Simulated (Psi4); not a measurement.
# HF/3-21G run of HNO (nitroxyl)

Aim: the energy change on altering one bond length of HNO (nitroxyl) at HF/3-21G, from 2 runs. 

Program for the calculation: Psi4 1.11.

2 further runs of the same task are left out: 2 set aside as unsound or not needed.

**Measured values to compare with.**

From NIST CCCBDB, for the gas: dipole moment 1.67 D.

The runs below are set against these values where they give the same quantity.

## 1. Starting point

The species is HNO (3 atoms), meant as a singlet with charge 0. SMILES: `N=O`. The shape is that of a PBE0-D4/def2-TZVP optimisation.

Bond lengths: N1–O2 1.190 Å, N1–H3 1.063 Å. Angles: O2–N1–H3 108.9°.

## 2. Energy and gradient at HF/3-21G

calc.py reads:

```python
import psi4

psi4.set_memory('1600 MB')
psi4.set_num_threads(1)
psi4.core.set_output_file('psi4.out', False)

m = psi4.geometry("""
0 1
N
O 1 1.189845
H 1 1.063359 2 108.86126
symmetry c1
no_reorient
no_com
""")

psi4.set_options({
    'basis': '3-21G',
    'puream': True,
    'e_convergence': 1e-09,
    'd_convergence': 1e-08,
    'scf_type': 'pk',
})

E, wfn = psi4.gradient('scf', molecule=m, return_wfn=True)
psi4.oeprop(wfn, 'LOWDIN_CHARGES', 'QUADRUPOLE', 'MULLIKEN_CHARGES')
print('gradient / Eh bohr^-1')
print(E.np.round(6))
print(f'energy = {wfn.energy():.10f} Eh')
```

Launch:

```console
python calc.py
```

psi4.out, shortened:

```text
[...]
  Running in c1 symmetry.
[...]
  Nuclear repulsion =   30.697200196618553
[...]
  Multiplicity = 1
[...]
  Nalpha       = 8
  Nbeta        = 8
[...]
    Number of basis functions: 20
[...]
   @RHF iter   1:  -129.00313018533822   -5.23509e-01   1.27906e-02 ADIIS/DIIS
[...]
   @RHF iter  11:  -129.03682960634478   -8.52651e-14   1.20381e-09 DIIS
[...]
    Orbital Energies [Eh]
    ---------------------
    Doubly Occupied:
       1A    -20.550357     2A    -15.628141     3A     -1.558991
       4A     -0.975957     5A     -0.735545     6A     -0.647262
       7A     -0.593802     8A     -0.411490
[...]
  @RHF Final Energy:  -129.03682960634478
   => Energetics <=
    Nuclear Repulsion Energy =             30.6972001966185530
    One-Electron Energy =                -237.2649697965231326
    Two-Electron Energy =                  77.5309399935597980
    Total Energy =                       -129.0368296063447815
[...]
  -Total Gradient:
     Atom            X                  Y                   Z
    ------   -----------------  -----------------  -----------------
       1        0.018930309949    -0.041914179355    -0.000000000000
       2       -0.003638849333     0.040993020133     0.000000000000
       3       -0.015291460617     0.000921159222     0.000000000000
[...]
 Multipole Moments:
 ------------------------------------------------------------------------------------
     Multipole            Electronic (a.u.)      Nuclear  (a.u.)        Total (a.u.)
 ------------------------------------------------------------------------------------
 L = 1.  Multiply by 2.5417464519 to convert [e a0] to [Debye]
 Dipole X            :          0.2172854           -0.9126142           -0.6953288
 Dipole Y            :         -0.4077434            0.8826396            0.4748962
 Dipole Z            :          0.0000000            0.0000000            0.0000000
 Magnitude           :                                                    0.8420265
 L = 2.  Multiply by 1.3450342976 to convert [e a0^2] to [Debye ang]
 Quadrupole XX       :        -11.2190800            3.4419809           -7.7770991
 Quadrupole XY       :          2.0884713           -3.3462240           -1.2577527
[...]
  Mulliken Charges: (a.u.)
   Center  Symbol    Alpha    Beta     Spin     Total
       1     N     3.48517  3.48517  0.00000  0.02967
       2     O     4.16428  4.16428  0.00000 -0.32856
       3     H     0.35055  0.35055  0.00000  0.29889
   Total alpha =  8.00000, Total beta =  8.00000, Total charge =  0.00000
  Lowdin Charges: (a.u.)
   Center  Symbol    Alpha    Beta     Spin     Total
       1     N     3.49287  3.49287  0.00000  0.01426
       2     O     4.07619  4.07619  0.00000 -0.15238
       3     H     0.43094  0.43094  0.00000  0.13812
[...]
```

Standard output:

```text
gradient / Eh bohr^-1
[[ 0.01893  -0.041914 -0.      ]
 [-0.003639  0.040993  0.      ]
 [-0.015291  0.000921  0.      ]]
energy = -129.0368296063 Eh
```

Run time: 1 s. Hardware: 1 thread of Intel Xeon 6975P-C (Granite Rapids), shared host; peak memory 0.18 GiB.

## 3. The distorted shape: the energy at HF/3-21G

hno.in reads:

```
memory 1.6 GB

molecule {
  0 1
  N     -0.227324     0.619652    -0.050496
  O      0.811676     0.704062     0.523164
  H     -0.471600    -0.709980    -0.339350
  units angstrom
  symmetry c1
  no_reorient
  no_com
}

set basis 3-21G
set puream true
set e_convergence 1e-09
set d_convergence 1e-08
set scf_type pk

e, wfn = energy('scf', return_wfn=True)
oeprop(wfn, 'LOWDIN_CHARGES', 'MAYER_INDICES', 'MULLIKEN_CHARGES')
```

Launch:

```console
psi4 -n 1 hno.in hno.out
```

hno.out, shortened:

```text
[...]
  Running in c1 symmetry.
[...]
  Nuclear repulsion =   29.605711767497866
[...]
  Multiplicity = 1
[...]
  Nalpha       = 8
  Nbeta        = 8
[...]
    Number of basis functions: 20
[...]
   @RHF iter   1:  -128.96382476275033   -6.90838e-01   1.35309e-02 ADIIS/DIIS
[...]
   @RHF iter  12:  -129.00001652956880   -5.68434e-14   2.45466e-09 DIIS
[...]
    Orbital Energies [Eh]
    ---------------------
    Doubly Occupied:
       1A    -20.574335     2A    -15.677369     3A     -1.573710
       4A     -0.933625     5A     -0.715200     6A     -0.655826
       7A     -0.610601     8A     -0.394804
[...]
  @RHF Final Energy:  -129.00001652956880
   => Energetics <=
    Nuclear Repulsion Energy =             29.6057117674978656
    One-Electron Energy =                -234.9405180038211256
    Two-Electron Energy =                  76.3347897067544494
    Total Energy =                       -129.0000165295688248
[...]
 Multipole Moments:
 ------------------------------------------------------------------------------------
     Multipole            Electronic (a.u.)      Nuclear  (a.u.)        Total (a.u.)
 ------------------------------------------------------------------------------------
 L = 1.  Multiply by 2.5417464519 to convert [e a0] to [Debye]
 Dipole X            :         -8.6325437            8.3725072           -0.2600365
 Dipole Y            :        -17.9766801           17.4990151           -0.4776650
 Dipole Z            :         -6.7970950            6.5998496           -0.1972454
 Magnitude           :                                                    0.5785228
[...]
  Mulliken Charges: (a.u.)
   Center  Symbol    Alpha    Beta     Spin     Total
       1     N     3.41623  3.41623  0.00000  0.16754
       2     O     4.15525  4.15525  0.00000 -0.31050
       3     H     0.42852  0.42852  0.00000  0.14296
   Total alpha =  8.00000, Total beta =  8.00000, Total charge = -0.00000
  Lowdin Charges: (a.u.)
   Center  Symbol    Alpha    Beta     Spin     Total
       1     N     3.46753  3.46753  0.00000  0.06495
       2     O     4.06882  4.06882  0.00000 -0.13765
       3     H     0.46365  0.46365  0.00000  0.07270
[...]
```

Run time: 1.1 s. Hardware: 1 thread of Intel Xeon 6975P-C (Granite Rapids), shared host; peak memory 0.18 GiB.

## 4. Outcome

Level: HF/3-21G.

| quantity | value |
| --- | --- |
| first shape: total energy | -129.03683 Eh |
| first shape: dipole moment | 2.14 D |
| first shape: HOMO energy | -11.20 eV |
| first shape: LUMO energy | 2.99 eV |
| first shape: HOMO–LUMO gap | 14.19 eV |
| first shape: largest force on an atom | 2.365 eV/Å |
| distorted shape: total energy | -129.00002 Eh |
| distorted shape: dipole moment | 1.47 D |
| distorted shape: HOMO energy | -10.74 eV |
| distorted shape: LUMO energy | 2.63 eV |
| distorted shape: HOMO–LUMO gap | 13.37 eV |
| energy change with the N1–H3 bond stretched from 1.063 to 1.382 Å | 1.002 eV |

**Reading.** With the N1–H3 bond stretched from 1.063 to 1.382 Å the energy rises by 1.00 eV (97 kJ/mol). The first shape isn't relaxed at this level, so the change isn't measured from a minimum. The largest force (first shape) is 2.36 eV/Å: the shape isn't a stationary point for this species at this level. Mulliken charges (first shape) run from -0.33 on O2 to +0.30 on H3. The measured dipole moment is 1.67 D (NIST CCCBDB); the computed value is 0.47 D (28 %) too high.
